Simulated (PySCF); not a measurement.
Published values to compare with (the computed states carry no symmetry labels, so the two lists aren't matched line by line):

| state | E (eV) | f | kind of transition | source |
| --- | --- | --- | --- | --- |
| 3A1(π→π*) | 3.44 |  | vertical absorption | [1] |
| 1A1(sCT, π→π*) | 3.59 |  | absorption maximum | [2] |
| 3A2(n→π*) | 3.79 |  | vertical absorption | [1] |
| 3B2(π→π*) | 3.80 |  | vertical absorption | [1] |
| 1A2(n→π*) | 4.00 |  | vertical absorption | [1] |
| 1A1(π→π*) | 4.39 |  | vertical absorption | [3] |
| 1A1(sCT, π→π*) | 4.40 |  | vertical absorption | [1] |
| 1B1(n→π*) | 4.51 |  | vertical absorption | [1] |
| 1B2(π→π*) | 4.51 |  | vertical absorption | [1] |

[1] computed, theoretical best estimate (aug-cc-pVTZ), gas; Loos, Jacquemin, substituted benzenes, arXiv:2401.13809 (2024)
[2] measured, solution, benzene; Loos, Jacquemin, substituted benzenes, arXiv:2401.13809 (2024)
[3] computed, theoretical best estimate (aug-cc-pVQZ), gas; Loos, Comin, Blase, Jacquemin, intramolecular charge-transfer excitations (2021), arXiv:2103.02947

Species: nitroaniline, C6H6N2O2.
SMILES with atom numbers: `[NH2:1][c:2]1[cH:3][cH:4][c:5]([N+:6](=[O:7])[O-:8])[cH:9][cH:10]1` (hydrogens: H11, H12 on N1; H13 on C3; H14 on C4; H15 on C9; H16 on C10)

Method used: TDDFT wB97X-D/def2-SVPD, vertical, gas phase, core orbitals frozen in the response (PySCF 2.14.0, density-fitted response routines). Geometry: PBE0-D3(BJ)/def2-SVP; no solvent, vibrations or thermal averaging. Torsions of this conformer, `[NH2:1][c:2]1[cH:3][cH:4][c:5]([N+:6](=[O:7])[O-:8])[cH:9][cH:10]1`: C4–C5–N6–O7 180°, H–N1–C2–C3 -170°, H–N1–C2–C3 -11°.

Computed singlets: 4.12 eV (f 0.000); 4.43 eV (f 0.390); 4.65 eV (f 0.000); 4.81 eV (f 0.005); 5.59 eV (f 0.077); 6.25 eV (f 0.001).

Question: How does the lowest computed singlet compare with the best estimate listed for the lowest singlet (vertical absorption)?

Answer: 4.12 eV against 4.00 eV for 1A2(n→π*) [1]: a difference of +0.13 eV. Geometry and basis of the two calculations needn't be the same.

A measured band maximum holds vibronic effects and, in solution, solvent shifts, so it needn't equal the vertical energy.

The run took 73 s of wall time on one thread of an Arm Neoverse V1, shared host with 32 logical CPUs at a one-minute load of 17, and the process peaked at 1.2 GiB of memory.
